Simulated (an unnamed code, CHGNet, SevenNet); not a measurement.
# How well does each level of theory give the elastic constant C11 of B20 (FeSi-type) FeSi?

Reference value: 317 GPa (measured, temperature not stated, no zero-point or thermal correction; as tabulated in S\"ule et al. (2014), arXiv:1401.1310).

### Question
What do CHGNet 0.3.0, CHGNet-r²SCAN, SevenNet-0, LDA, PBE, PBEsol, r²SCAN, HSE06, PBE0 give, and how far is each from the reference?

### Answer

```csv
level (code),value (GPa),cell (Å³/atom),difference (%)
CHGNet 0.3.0,139,10.95,-56
CHGNet-r²SCAN,101,10.63,-68
SevenNet-0,232,11.00,-27
LDA (unnamed code),437,10.42,+38
PBE (unnamed code),384,11.00,+21
PBEsol (unnamed code),421,10.67,+33
r²SCAN (unnamed code),342,11.29,+7.9
HSE06 (unnamed code),480,10.51,+51
PBE0 (unnamed code),487,10.50,+54
```

The reference's temperature isn't stated, so close values are not ranked against it. Off by more than 25 %, or 35 % on the side where a correction would as a rule narrow the miss (bounds picked here): CHGNet-r²SCAN (-68 %), CHGNet 0.3.0 (-56 %), PBE0 (+54 %), HSE06 (+51 %), LDA (+38 %), SevenNet-0 (-27 %).

The reference isn't brought to a static lattice, while the calculations are for one, so the differences are not the levels' errors alone. A static lattice is as a rule stiffer than a warm one, by over a tenth in soft solids. The crystal itself was run without spin with LDA, PBE, PBEsol, r²SCAN, HSE06, PBE0; a magnetic state was not tried in these runs. Values are at the level's own relaxed cell; r²SCAN at the measured cell, where this spin-free run is under a tension of 12 GPa. Such stretching as a rule lowers C11, so r²SCAN's small difference can't be set against those of the other levels. Cutoffs and k meshes differ between the levels. The unnamed code's density-functional and Hartree–Fock values are scalar-relativistic unless marked +SOC, with PAW data made under PBE.

Machine-learned potentials (CHGNet 0.3.0, CHGNet-r²SCAN, SevenNet-0) are trained on DFT data: a solid inside that data is no test of them.

Differences are worked out from the printed values.

The unnamed code is an electronic-structure program.
